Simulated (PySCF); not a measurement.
C2H5O2, charge +1, singlet, at the geometry of the source list; DF-CAMB3LYP/STO-3G in PySCF.

Here is a job for PySCF.
```python
from pyscf import gto, scf, dft

mol = gto.M(
    atom='''
C    -0.07943100    0.61048000   -0.06917100
O     0.08695300    1.81600400   -0.06917100
O    -1.31588000    0.04088400   -0.06917100
H    -1.94707700    0.78950200   -0.06917100
C     0.99434500   -0.43682800   -0.06917100
H     1.96875800    0.04778500   -0.06917100
H     0.88923000   -1.07243300    0.81257600
H     0.88923000   -1.07243300   -0.95091800
H    -1.48613000   -0.72296300    0.55336600
''',
    basis='sto-3g',
    charge=1,
    verbose=4,
)

mf = dft.RKS(mol)
mf.xc = 'camb3lyp'
mf = mf.density_fit(auxbasis='def2-universal-jkfit')
mf.kernel()
```

Output, abridged:

```
PySCF version 2.14.0

[INPUT] verbose = 4
[INPUT] num. atoms = 9
[INPUT] num. electrons = 32
[INPUT] charge = 1
[INPUT] spin (= nelec alpha-beta = 2S) = 0
[INPUT] symmetry False subgroup None
[INPUT] Mole.unit = angstrom
[INPUT] Symbol           X                Y                Z      unit          X                Y                Z       unit  Magmom
[INPUT]  1 C     -0.079431000000   0.610480000000  -0.069171000000 AA   -0.150102835800   1.153640004524  -0.130714245762 Bohr   0.0
[INPUT]  2 O      0.086953000000   1.816004000000  -0.069171000000 AA    0.164317355709   3.431750201115  -0.130714245762 Bohr   0.0
[INPUT]  3 O     -1.315880000000   0.040884000000  -0.069171000000 AA   -2.486652812793   0.077259562877  -0.130714245762 Bohr   0.0
[INPUT]  4 H     -1.947077000000   0.789502000000  -0.069171000000 AA   -3.679442273440   1.491942554796  -0.130714245762 Bohr   0.0
[INPUT]  5 C      0.994345000000  -0.436828000000  -0.069171000000 AA    1.879039723331  -0.825485283542  -0.130714245762 Bohr   0.0
[INPUT]  6 H      1.968758000000   0.047785000000  -0.069171000000 AA    3.720413425546   0.090300562862  -0.130714245762 Bohr   0.0
[INPUT]  7 H      0.889230000000  -1.072433000000   0.812576000000 AA    1.680401161747  -2.026604656946   1.535546095395 Bohr   0.0
[INPUT]  8 H      0.889230000000  -1.072433000000  -0.950918000000 AA    1.680401161747  -2.026604656946  -1.796974586919 Bohr   0.0
[INPUT]  9 H     -1.486130000000  -0.722963000000   0.553366000000 AA   -2.808378685500  -1.366202068194   1.045710186646 Bohr   0.0

nuclear repulsion = 129.972261598038
number of shells = 17
number of NR pGTOs = 75
number of NR cGTOs = 25
basis = sto-3g
ecp = {}

******** <class 'pyscf.df.df_jk.DFRKS'> ********
method = DFRKS
initial guess = minao
damping factor = 0
level_shift factor = 0
DIIS = <class 'pyscf.scf.diis.CDIIS'>
diis_start_cycle = 1
diis_space = 8
diis_damp = 0
SCF conv_tol = 1e-09
SCF conv_tol_grad = None
SCF max_cycles = 50
direct_scf = False
XC library pyscf.dft.libxc version 7.1.2
    S. Lehtola, C. Steigemann, M. J. T. Oliveira, and M. A. L. Marques,  SoftwareX 7, 1–5 (2018)
XC functionals = camb3lyp
    T. Yanai, D. P. Tew, and N. C. Handy,  Chem. Phys. Lett. 393, 51 (2004)
radial grids:
    Treutler-Ahlrichs [JCP 102, 346 (1995); DOI:10.1063/1.469408] (M4) radial grids

becke partition: Becke, JCP 88, 2547 (1988); DOI:10.1063/1.454033
pruning grids: <function nwchem_prune>
grids dens level: 3
symmetrized grids: False
atomic radii adjust function: <function treutler_atomic_radii_adjust>
small_rho_cutoff = 0
Set gradient conv threshold to 3.16228e-05
Initial guess from minao.
tot grids = 105440
******** <class 'pyscf.df.df.DF'> ********
auxbasis = def2-universal-jkfit
Create RSH-DF object <pyscf.df.df.DF object> for omega=0.33
******** <class 'pyscf.df.df.DF'> ********
auxbasis = auxmol.basis = def2-universal-jkfit
init E= -227.266617321268
  HOMO = -0.33000561473593  LUMO = 0.0223035017161006  gap/eV = 9.58682
cycle= 1 E= -225.99804832621  delta_E= 1.27  |g|= 0.812  |ddm|= 3.66
  HOMO = -0.338818589766914  LUMO = -0.0933756580017107  gap/eV = 6.67884
cycle= 2 E= -225.431609819507  delta_E= 0.566  |g|=  1.8  |ddm|= 2.97
  HOMO = -0.499136976275287  LUMO = -0.144011006688631  gap/eV = 9.66347
cycle= 3 E= -226.226368984916  delta_E= -0.795  |g|= 0.127  |ddm|= 1.96
  HOMO = -0.511162449270516  LUMO = -0.126778366265517  gap/eV = 10.45962
cycle= 4 E= -226.229962258181  delta_E= -0.00359  |g|= 0.0522  |ddm|= 0.139
  HOMO = -0.518647620595838  LUMO = -0.126130262338741  gap/eV = 10.68094
cycle= 5 E= -226.230705564031  delta_E= -0.000743  |g|= 0.00837  |ddm|= 0.0674
  HOMO = -0.520335347736197  LUMO = -0.127483816820505  gap/eV = 10.69003
cycle= 6 E= -226.230730075166  delta_E= -2.45e-05  |g|= 0.00123  |ddm|= 0.0164
  HOMO = -0.520165904074699  LUMO = -0.127312796972783  gap/eV = 10.69008
cycle= 7 E= -226.230730741025  delta_E= -6.66e-07  |g|= 0.000391  |ddm|= 0.00275
  HOMO = -0.520154308836757  LUMO = -0.127284774121038  gap/eV = 10.69052
cycle= 8 E= -226.230730810092  delta_E= -6.91e-08  |g|= 8.04e-05  |ddm|= 0.000942
  HOMO = -0.520195457079206  LUMO = -0.12731339550455  gap/eV = 10.69087
cycle= 9 E= -226.230730813229  delta_E= -3.14e-09  |g|= 1.54e-05  |ddm|= 0.000189
  HOMO = -0.520194758525275  LUMO = -0.127311457474988  gap/eV = 10.69090
cycle= 10 E= -226.230730813575  delta_E= -3.46e-10  |g|= 3.93e-06  |ddm|= 7.34e-05
  HOMO = -0.520194698898856  LUMO = -0.127311549635077  gap/eV = 10.69090
Extra cycle  E= -226.230730813598  delta_E= -2.29e-11  |g|= 2.58e-06  |ddm|= 1.54e-05
converged SCF energy = -226.230730813598
```
